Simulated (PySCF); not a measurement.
C2H6O, charge -1, doublet, at the geometry of the source list (a state made from the parent by changing its charge; the spin is typed, not shown lowest) (in this run its highest filled SCF level lies above zero, so its values depend strongly on the basis, on diffuse functions most of all); M06/3-21G in PySCF.

PySCF was given this input:
```python
from pyscf import gto, scf, dft

mol = gto.Mole()
mol.atom = '''
    C    -0.86930000    0.22680000    0.20460000
    C     0.39090000   -0.35480000   -0.42720000
    O     1.55550000    0.35850000   -0.07850000
    H    -1.74190000   -0.32460000   -0.13350000
    H    -0.98010000    1.27070000   -0.07670000
    H    -0.81650000    0.16210000    1.29060000
    H     0.49360000   -1.41380000   -0.14560000
    H     0.33390000   -0.29170000   -1.51610000
    H     1.63380000    0.36670000    0.88230000
'''
mol.basis = '3-21g'
mol.charge = -1
mol.spin = 1
mol.verbose = 4
mol.build()

mf = dft.UKS(mol)
mf.xc = 'm06'
mf.grids.radi_method = dft.radi.gauss_chebyshev
mf.kernel()
```

Output, abridged:

```
PySCF version 2.14.0

[INPUT] verbose = 4
[INPUT] num. atoms = 9
[INPUT] num. electrons = 27
[INPUT] charge = -1
[INPUT] spin (= nelec alpha-beta = 2S) = 1
[INPUT] symmetry False subgroup None
[INPUT] Mole.unit = angstrom
[INPUT] Symbol           X                Y                Z      unit          X                Y                Z       unit  Magmom
[INPUT]  1 C     -0.869300000000   0.226800000000   0.204600000000 AA   -1.642738920084   0.428589885051   0.386637965086 Bohr   0.0
[INPUT]  2 C      0.390900000000  -0.354800000000  -0.427200000000 AA    0.738693942092  -0.670474828996  -0.807291000414 Bohr   0.0
[INPUT]  3 O      1.555500000000   0.358500000000  -0.078500000000 AA    2.939468986761   0.677466815657  -0.148343500778 Bohr   0.0
[INPUT]  4 H     -1.741900000000  -0.324600000000  -0.133500000000 AA   -3.291713936380  -0.613405100034  -0.252278437629 Bohr   0.0
[INPUT]  5 H     -0.980100000000   1.270700000000  -0.076700000000 AA   -1.852120574686   2.401274986485  -0.144941993754 Bohr   0.0
[INPUT]  6 H     -0.816500000000   0.162100000000   1.290600000000 AA   -1.542961380707   0.306324604792   2.438880536364 Bohr   0.0
[INPUT]  7 H      0.493600000000  -1.413800000000  -0.145600000000 AA    0.932768815085  -2.671694794910  -0.275144123737 Bohr   0.0
[INPUT]  8 H      0.333900000000  -0.291700000000  -1.516100000000 AA    0.630979552992  -0.551233110536  -2.865013777453 Bohr   0.0
[INPUT]  9 H      1.633800000000   0.366700000000   0.882300000000 AA    3.087434542314   0.692962569878   1.667305359704 Bohr   0.0

nuclear repulsion = 81.9370502168237
number of shells = 27
number of NR pGTOs = 63
number of NR cGTOs = 39
basis = 3-21g
ecp = {}

******** <class 'pyscf.dft.uks.UKS'> ********
method = UKS
initial guess = minao
damping factor = 0
level_shift factor = 0
DIIS = <class 'pyscf.scf.diis.CDIIS'>
diis_start_cycle = 1
diis_space = 8
diis_damp = 0
SCF conv_tol = 1e-09
SCF conv_tol_grad = None
SCF max_cycles = 50
direct_scf = True
direct_scf_tol = 1e-13
number electrons alpha = 14  beta = 13
XC library pyscf.dft.libxc version 7.1.2
    S. Lehtola, C. Steigemann, M. J. T. Oliveira, and M. A. L. Marques,  SoftwareX 7, 1–5 (2018)
XC functionals = m06
    Y. Zhao and D. G. Truhlar,  Theor. Chem. Acc. 120, 215 (2008)
    Y. Zhao and D. G. Truhlar,  Theor. Chem. Acc. 120, 215 (2008)
radial grids: Gauss-Chebyshev [JCP 108, 3226 (1998); DOI:10.1063/1.475719) radial grids
becke partition: Becke, JCP 88, 2547 (1988); DOI:10.1063/1.454033
pruning grids: <function nwchem_prune>
grids dens level: 3
symmetrized grids: False
atomic radii adjust function: <function treutler_atomic_radii_adjust>
small_rho_cutoff = 0
Set gradient conv threshold to 3.16228e-05
tot grids = 99080
init E= -154.174911648776

cycle= 1 E= -153.789209261346  delta_E= 0.386  |g|= 0.551  |ddm|= 3.78
cycle= 2 E= -153.63611058474  delta_E= 0.153  |g|= 0.825  |ddm|=    5
cycle= 3 E= -153.90818541734  delta_E= -0.272  |g|= 0.107  |ddm|= 3.67
cycle= 4 E= -153.914082591341  delta_E= -0.0059  |g|= 0.0461  |ddm|= 0.97
cycle= 5 E= -153.915225583552  delta_E= -0.00114  |g|= 0.00929  |ddm|= 0.157
cycle= 6 E= -153.915298612525  delta_E= -7.3e-05  |g|= 0.00381  |ddm|= 0.092
cycle= 7 E= -153.915322530091  delta_E= -2.39e-05  |g|= 0.0017  |ddm|= 0.0959
cycle= 8 E= -153.915326744724  delta_E= -4.21e-06  |g|= 0.000741  |ddm|= 0.0433
cycle= 9 E= -153.915327880271  delta_E= -1.14e-06  |g|= 0.00012  |ddm|= 0.0256
cycle= 10 E= -153.915327938546  delta_E= -5.83e-08  |g|= 5.97e-05  |ddm|= 0.00496
cycle= 11 E= -153.915327951799  delta_E= -1.33e-08  |g|= 2.54e-05  |ddm|= 0.00287
cycle= 12 E= -153.915327953291  delta_E= -1.49e-09  |g|= 8.73e-06  |ddm|= 0.000775
cycle= 13 E= -153.915327953442  delta_E= -1.52e-10  |g|= 1.36e-06  |ddm|= 0.000366
Extra cycle  E= -153.915327953445  delta_E= -2.9e-12  |g|= 1.27e-06  |ddm|= 2.46e-05
converged SCF energy = -153.915327953445  <S^2> = 0.75075279  2S+1 = 2.0007526
```
